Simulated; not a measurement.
TiOs (CsCl type, Pm-3m), the unnamed program at the LDA level (PAW), all energies at zero smearing, with the estimated change up to a 700 eV cutoff added, with one set of potentials and settings (totals compare only within such a set). Cell of 2 atoms (1 Ti, 1 Os): -13570.243 eV.

```json
[
 {"element": "Ti", "reference phase": "P6/mmm, 3 atoms in the cell", "E (eV/atom)": "-2450.3259"},
 {"element": "Os", "reference phase": "P6_3/mmc, 2 atoms in the cell", "E (eV/atom)": "-11118.4911"}
]
```

Formation energy per atom, worked out: (-13570.243 − 1×(-2450.3259) − 1×(-11118.4911))/2 = -0.713 eV/atom (-69 kJ per mol of atoms), at 0 K, without zero-point energy or fitted corrections.

Measured, for comparison: ΔH_f (eV/atom) -0.71 [room temperature; 298 K; as given in Amanda Wang, Ryan Kingsbury, Matthew McDermott et al., Scientific Reports (2021), doi:10.1038/s41598-021-94550-5] against -0.71. The calculation is for a static lattice.

The workflow started from a Materials Project entry (that database holds measured and hypothetical structures alike); the Crystallography Open Database files this formula in space group No. 221, but the cells were not matched. Whether it is the stable phase at ambient conditions was not checked. The cell was relaxed with LDA under the symmetry of its start; of distortions, only those at the zone centre were tested. The run is not spin-polarised. The references are the lowest solids computed at this level, not always the standard phases. Spin–orbit coupling is left out wherever it is not named.

Potentials: the later of the program's two PAW sets.
